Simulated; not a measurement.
bcc V was calculated with PBE (plane waves, PAW).

Run with plane-wave cutoff 500 eV, 2×2×2 k mesh, Fermi–Dirac smearing 0.1 eV, cell of 250 sites, scalar-relativistic PAW data made under PBE.

Question: Give the computed vacancy formation energy and vacancy formation energy before relaxation.

Answer: 
- vacancy formation energy = 2.49 eV
- vacancy formation energy before relaxation = 2.86 eV

Measured, for comparison: vacancy formation energy 2.15 ± 0.05 eV (midpoint of the printed range, monovacancy, our sources range from 2.07 to 2.15; as tabulated in Byggmästar et al. (2020), arXiv:2006.14365). Computed (rounded) less measured: vacancy formation energy +0.34 eV (+0.34 eV to +0.42 eV over the range).

Note: energies are extrapolated to zero smearing, and mesh and cell size move such values by some hundredths of an eV or more.

Computed values are for the static lattice.
